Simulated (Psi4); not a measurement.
# revPBE/def2-SVP run of C4H5N (pyrrole)

Aim: the energy change on altering one bond length of C4H5N (pyrrole) at revPBE/def2-SVP, from 2 runs. 

Program for the calculation: Psi4 1.11.

**What is known from experiment.**

Electron energy loss spectroscopy of the gas, at a resolution of 18 meV, places the N-H stretch $\nu_1$, the stiffest mode, at 437 meV and the N-H out-of-plane bend $\nu_{16}$, the softest, at 59 meV [2]. The C-H out-of-plane bends $\nu_{11}$, $\nu_{13}$ and $\nu_{14}$ form a group centred near 89 meV [2], a value for the unresolved group and not for a separately resolved mode. The stretch is an anharmonic fundamental, and a harmonic calculation should come out higher by roughly 20 meV.

Excitation curves of the vibrations in the same experiment show temporary anion resonances centred at about 2.45 eV, assigned to $\pi_1^*(b_1)$, and 3.5 eV, assigned to $\pi_2^*(a_2)$ [2]. These are electron attachment energies above the vacuum level; they lie in the continuum and are not to be equated with virtual orbital energies.

The positron binding energy is $165 \pm 10$ meV, from energy-resolved annihilation in the gas, where binding shifts the C-H stretch resonance down to a peak near 0.2 eV [1]. Significant annihilation also occurs over a broad range without fundamental modes, which makes the fit less certain [1].

Sources

[1] "Positron annihilation and binding in aromatic and other ring molecules" (2023, arXiv:2312.02779)
[2] "Coupling of distant parts of pyrrole molecule through virtual and resonant states" (2022, arXiv:2208.13539)

The runs below aren't set against these values.

**1. Starting point**

C4H5N: 10 atoms, total charge 0, spin state singlet. SMILES: `c1cc[nH]c1`. The coordinates come from a PBE0-D4/def2-TZVP relaxation.

Bond lengths: C1–C2 1.417 Å, C2–C3 1.371 Å, C3–N4 1.363 Å, C1–C5 1.371 Å, N4–C5 1.363 Å, C1–H6 1.079 Å, C2–H7 1.079 Å, C3–H8 1.078 Å, N4–H9 1.003 Å, C5–H10 1.078 Å. Some angles: C1–C2–C3 107.3°, C2–C1–C5 107.3°, C2–C3–N4 107.7°, C3–N4–C5 110.0°, C1–C5–N4 107.7°, C1–C2–H7 126.9°, C3–C2–H7 125.7°, C2–C1–H6 126.9°, C5–C1–H6 125.7°, C2–C3–H8 131.0°.

**2. A single-point energy at revPBE/def2-SVP**

c4h5n.json reads:

```json
{
  "schema_name": "qcschema_input",
  "schema_version": 1,
  "molecule": {
    "schema_name": "qcschema_molecule",
    "schema_version": 2,
    "symbols": ["C", "C", "C", "N", "C", "H", "H", "H", "H", "H"],
    "geometry": [0.72678867, 1.12268629, -1.80733407, 1.41767254, -1.3689176, -1.11456047, 0.17064227, -1.93186702, 1.08583663, -1.2385265, 0.1249109, 1.73552447, -0.91859587, 1.99611771, -0.00642507, 1.36305945, 2.16071285, -3.44194716, 2.68624569, -2.61122356, -2.11535942, 0.17461069, -3.61750272, 2.22930991, -2.34685087, 0.24377467, 3.26865928, -1.87800982, 3.78436554, 0.17139816],
    "molecular_charge": 0,
    "molecular_multiplicity": 1,
    "fix_symmetry": "c1"
  },
  "driver": "energy",
  "model": {
    "method": "revpbe",
    "basis": "def2-SVP"
  },
  "keywords": {
    "reference": "rks",
    "puream": true,
    "e_convergence": 1e-09,
    "d_convergence": 1e-08,
    "scf_type": "pk",
    "dft_radial_points": 99,
    "dft_spherical_points": 590,
    "scf_properties": ["MAYER_INDICES", "LOWDIN_CHARGES", "QUADRUPOLE"]
  }
}
```

Run with:

```console
$ psi4 --qcschema c4h5n.json -n 1 --memory 1600MB
```

stdout:

```text
[...]
  Running in c1 symmetry.
[...]
  Nuclear repulsion =  161.734864080579968
[...]
  Multiplicity = 1
[...]
  Nalpha       = 18
  Nbeta        = 18
[...]
    Number of basis functions: 95
[...]
   @RKS iter   1:  -209.51350965714747    3.26260e-01   9.19390e-03 ADIIS/DIIS
[...]
   @RKS iter  12:  -209.96500518287638   -2.70006e-12   2.91976e-09 DIIS
[...]
    Orbital Energies [Eh]
    ---------------------
    Doubly Occupied:
       1A    -14.048330     2A     -9.914420     3A     -9.914410
       4A     -9.879622     5A     -9.879487     6A     -0.887616
       7A     -0.690983     8A     -0.641464     9A     -0.526256
      10A     -0.500448    11A     -0.481066    12A     -0.376341
      13A     -0.370761    14A     -0.358443    15A     -0.334082
      16A     -0.323174    17A     -0.207884    18A     -0.180493
[...]
  @RKS Final Energy:  -209.96500518287638
   => Energetics <=
    Nuclear Repulsion Energy =            161.7348640805799675
    One-Electron Energy =                -602.4064535726131453
    Two-Electron Energy =                 261.1384444617607414
    DFT Exchange-Correlation Energy =     -30.4318601526039814
    Empirical Dispersion Energy =           0.0000000000000000
    VV10 Nonlocal Energy =                  0.0000000000000000
    Total Energy =                       -209.9650051828763822
[...]
 Multipole Moments:
 ------------------------------------------------------------------------------------
     Multipole            Electronic (a.u.)      Nuclear  (a.u.)        Total (a.u.)
 ------------------------------------------------------------------------------------
 L = 1.  Multiply by 2.5417464519 to convert [e a0] to [Debye]
 Dipole X            :         -0.4901871            0.0231038           -0.4670833
 Dipole Y            :          0.0525193           -0.0024162            0.0501032
 Dipole Z            :          0.6783540           -0.0323338            0.6460203
 Magnitude           :                                                    0.7987611
 L = 2.  Multiply by 1.3450342976 to convert [e a0^2] to [Debye ang]
 Quadrupole XX       :        -71.2383541           49.3399803          -21.8983739
 Quadrupole XY       :         31.9103656          -33.1930947           -1.2827291
[...]
```

The result, in JSON:

```text
{
 "driver": "energy",
 "model": {
  "method": "revpbe",
  "basis": "def2-SVP"
 },
 "success": true,
 "return_result": -209.96500518287638,
 "properties": {
  "calcinfo_nbasis": 95,
  "calcinfo_nmo": 95,
  "calcinfo_nalpha": 18,
  "calcinfo_nbeta": 18,
  "calcinfo_natom": 10,
  "nuclear_repulsion_energy": 161.73486408057997,
  "return_energy": -209.96500518287638,
  "scf_one_electron_energy": -602.4064535726131,
  "scf_two_electron_energy": 261.13844446176074,
  "scf_xc_energy": -30.43186015260398,
  "scf_dipole_moment": [-0.4670832625683047, 0.05010317309994339, 0.6460202737438665],
  "scf_total_energy": -209.96500518287638,
  "scf_iterations": 12
 }
}
```

Run time: 24 s. Hardware: 1 thread of Intel Xeon Platinum 8488C (Sapphire Rapids), shared host; peak memory 0.84 GiB.

**3. The distorted shape: energy and gradient at revPBE/def2-SVP**

c4h5n.inp reads:

```
memory 1600 MB

molecule m {
  0 1
  C     -0.019451    -0.065079     0.081629
  C      0.346149    -1.383579     0.448229
  C     -0.313751    -1.681479     1.612629
  N     -1.059451    -0.593079     1.956429
  C     -0.890151     0.397121     1.034629
  H      0.721300     1.143400    -1.821400
  H      1.017449    -2.040979    -0.081371
  H     -0.311651    -2.573479     2.217729
  H     -1.645951    -0.530179     2.767729
  H     -1.397851     1.343421     1.128729
  symmetry c1
  no_reorient
  no_com
}

set basis def2-SVP
set puream true
set e_convergence 1e-09
set d_convergence 1e-08
set scf_type pk
set dft_radial_points 99
set dft_spherical_points 590

e, wfn = gradient("revpbe", return_wfn=True)
oeprop(wfn, "MULLIKEN_CHARGES", "QUADRUPOLE", "DIPOLE")
```

Run with:

```console
$ psi4 c4h5n.inp c4h5n.out -n 1
```

c4h5n.out, shortened:

```text
[...]
  Running in c1 symmetry.
[...]
  Nuclear repulsion =  158.383329849751419
[...]
  Multiplicity = 1
[...]
  Nalpha       = 18
  Nbeta        = 18
[...]
    Number of basis functions: 95
[...]
   @RKS iter   1:  -208.99582819932920    6.42540e-01   1.06008e-02 ADIIS/DIIS
[...]
   @RKS iter  16:  -209.78816400183430   -5.40012e-12   4.04180e-09 DIIS
[...]
  @RKS Final Energy:  -209.78816400183430
   => Energetics <=
    Nuclear Repulsion Energy =            158.3833298497514193
    One-Electron Energy =                -595.1456357461414655
    Two-Electron Energy =                 257.2046891568094225
    DFT Exchange-Correlation Energy =     -30.2305472622536691
    Empirical Dispersion Energy =           0.0000000000000000
    VV10 Nonlocal Energy =                  0.0000000000000000
    Total Energy =                       -209.7881640018343035
[...]
  -Total Gradient:
     Atom            X                  Y                   Z
    ------   -----------------  -----------------  -----------------
       1       -0.015752621871    -0.010666520609     0.030220828131
       2       -0.019385762603     0.000830613207     0.027661410201
       3        0.003312869631     0.003673526573    -0.007311291570
       4        0.001899042448     0.000355519455    -0.003020756111
       5        0.007819255707    -0.026299141703     0.006552852185
       6        0.015900579956     0.025295082446    -0.040409066143
       7       -0.007850324519     0.008522067178     0.005618842002
       8       -0.000991119759     0.011293095176    -0.006258796028
       9        0.008961509715    -0.001951755177    -0.011724088916
      10        0.006085666652    -0.011050635155    -0.001329878118
[...]
 Multipole Moments:
[...]
  Mulliken Charges: (a.u.)
   Center  Symbol    Alpha    Beta     Spin     Total
       1     C     3.00321  3.00321  0.00000 -0.00642
       2     C     3.03938  3.03938  0.00000 -0.07876
       3     C     2.96915  2.96915  0.00000  0.06170
       4     N     3.53691  3.53691  0.00000 -0.07381
       5     C     2.98847  2.98847  0.00000  0.02305
       6     H     0.52106  0.52106  0.00000 -0.04212
       7     H     0.50068  0.50068  0.00000 -0.00137
       8     H     0.50160  0.50160  0.00000 -0.00319
       9     H     0.44183  0.44183  0.00000  0.11633
      10     H     0.49771  0.49771  0.00000  0.00459
[...]
```

Run time: 34 s. Hardware: 1 thread of Intel Xeon Platinum 8488C (Sapphire Rapids), shared host; peak memory 0.82 GiB.

**4. Outcome**

At revPBE/def2-SVP:

```
                                                         quantity          value
                                        first shape: total energy  -209.96501 Eh
                                       first shape: dipole moment         2.03 D
                                         first shape: HOMO energy       -4.91 eV
                                         first shape: LUMO energy        0.43 eV
                                       first shape: HOMO–LUMO gap        5.34 eV
                                    distorted shape: total energy  -209.78816 Eh
                                   distorted shape: dipole moment         3.24 D
                                     distorted shape: HOMO energy       -5.30 eV
                                     distorted shape: LUMO energy       -3.90 eV
                                   distorted shape: HOMO–LUMO gap        1.39 eV
                        distorted shape: largest force on an atom     2.584 eV/Å
energy change with the C1–H6 bond stretched from 1.079 to 2.373 Å       4.812 eV
```

In words: One bond (distorted shape) is far stretched, which a spin-restricted single reference describes badly; a broken-symmetry solution may lie lower. With the C1–H6 bond stretched from 1.079 to 2.373 Å the energy rises by 4.81 eV (111 kcal/mol). The first shape isn't relaxed at this level, so the change isn't measured from a minimum. A restricted reference can't describe the breaking bond well at this length. Mulliken charges (distorted shape) run from -0.08 on C2 to +0.12 on H9.
